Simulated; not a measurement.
In PBEsol (plane waves, PAW), AlNi in the CsCl type structure (Pm-3m) relaxes to a = 2.862 Å. Against the elements it lies at -0.67 eV/atom, with no fitted shifts.

Electronic character: metallic (no gap). The magnetic state found is non-magnetic (starting moments vanished).

An equation-of-state fit gives a bulk modulus of 1730 kbar. The relaxed-ion elastic constants in GPa are C11 = 224, C12 = 147, C44 = 128. The elastic constants imply a Debye temperature near 529 K.

Measured, for comparison: a (Å) 2.882 [static lattice; 0 K; as given in H. Levämäki, M. P. J. Punkkinen, K. Kokko et al., Physical Review B (2014), arXiv:1402.3671] against 2.862; B₀ (GPa) 156 [room temperature; as given in arXiv:1910.09660] against 173; ΔH_f (eV/atom) -0.64 [room temperature; 298 K; as given in Amanda Wang, Ryan Kingsbury, Matthew McDermott et al., Scientific Reports (2021), doi:10.1038/s41598-021-94550-5] against -0.67. The calculation is for a static lattice.

The cell was relaxed with PBEsol under the symmetry of its start. The workflow began spin-polarised and lost its moments. As this level gives no gap, shear constants depend on the k-mesh and smearing (Fermi–Dirac, 0.1 eV here). The references are the lowest solids computed at this level, not always the standard phases.

Potentials: the later of the program's two PAW sets.
